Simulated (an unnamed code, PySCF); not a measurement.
# Where PBE misses the lattice constant a: 10 values for a set of III–V compounds

PBE (unnamed code) was set against 10 reference values (zinc-blende AlAs, wurtzite AlN, zinc-blende AlP, cubic BN, zinc-blende BP, zinc-blende GaAs, zinc-blende GaP, zinc-blende InAs, zinc-blende InP, zinc-blende InSb), measured values corrected to a static lattice or taken at low temperature (these still hold zero-point motion). Its mean error is +1.42 % and its mean absolute error 1.42 % (median 1.32 %); 0 of 10 lie within 0.5 %, and the value is too high in 10 of 10 cases.

All rows, largest deviation first (by %; values in Å; a dash: no usable value at that level):

| solid | reference | PBE | PBE error (%) | CCSD(T) | HSE06 | PBE0 |
|---|---|---|---|---|---|---|
| zinc-blende InSb | 6.468* | 6.635 | +2.58 | – | 6.546 | 6.538 |
| zinc-blende InAs | 6.047* | 6.186 | +2.31 | 6.190 | 6.108 | 6.101 |
| zinc-blende GaAs | 5.64* | 5.745 | +1.87 | 5.731 | 5.683 | 5.677 |
| zinc-blende InP | 5.858* | 5.959 | +1.73 | 5.991 | 5.901 | 5.895 |
| zinc-blende AlAs | 5.649* | 5.728 | +1.41 | 5.651 | 5.682 | 5.680 |
| zinc-blende GaP | 5.439* | 5.506 | +1.23 | 5.520 | 5.465 | 5.460 |
| zinc-blende AlP | 5.451* | 5.508 | +1.04 | 5.465 | 5.476 | 5.473 |
| cubic BN | 3.593* | 3.625 | +0.88 | 3.602 | 3.596 | 3.597 |
| wurtzite AlN | 3.111¶ | 3.130 | +0.60 | – | 3.105 | 3.105 |
| zinc-blende BP | 4.525* | 4.548 | +0.52 | 4.515 | 4.524 | 4.523 |

A star marks references brought to a static lattice; the others are low-temperature values that still hold zero-point motion, which matters most for light elements.

Spin–orbit coupling is left out, also for the solids with elements from indium on (zinc-blende InAs, zinc-blende InP, zinc-blende InSb); its size isn't shown.

¶ marks references of a special kind: wurtzite AlN, 3.111 Å (measured, low temperature, extrapolated to low temperature; as tabulated in arXiv:1206.3780).

Differences are worked out from unrounded values.

The CCSD(T) column is periodic CCSD(T) by local natural orbitals with an MP2 correction, on Hartree–Fock pseudopotentials, extrapolated from small k-meshes. Its uncertainty is at least 0.02 Å, without pseudopotential and frozen-core errors. In zinc-blende InAs the In 4d shell isn't correlated, so the large deviation there can't be put down to CCSD(T) itself. Nor can those in zinc-blende InP, GaAs and GaP, which also lie far above the reference, as pseudopotential and frozen-core errors aren't separated out.

Programs: unnamed code (PBE, HSE06, PBE0), PySCF (CCSD(T)).

Caveats: the gap of the solid is closed in this run (PBE: zinc-blende InAs, zinc-blende InSb). The unnamed code's density-functional and Hartree–Fock values are scalar-relativistic unless marked +SOC, with PAW data made under PBE.

Not in this set, of the III–V compounds with a reference value in our tables and a result at some level: 4 for a reference at room or unstated temperature; 1 for a high-temperature or high-pressure phase. These can be a level's best or worst cases. At least 3 more with a reference value are held back for tests. Solids without a released value at any level aren't counted. Layered and molecular crystals are counted apart.

References as tabulated in Mejia-Rodriguez and Trickey (2018), arXiv:1807.09216; Goldzak et al. (2022), arXiv:2208.04865; arXiv:1206.3780.
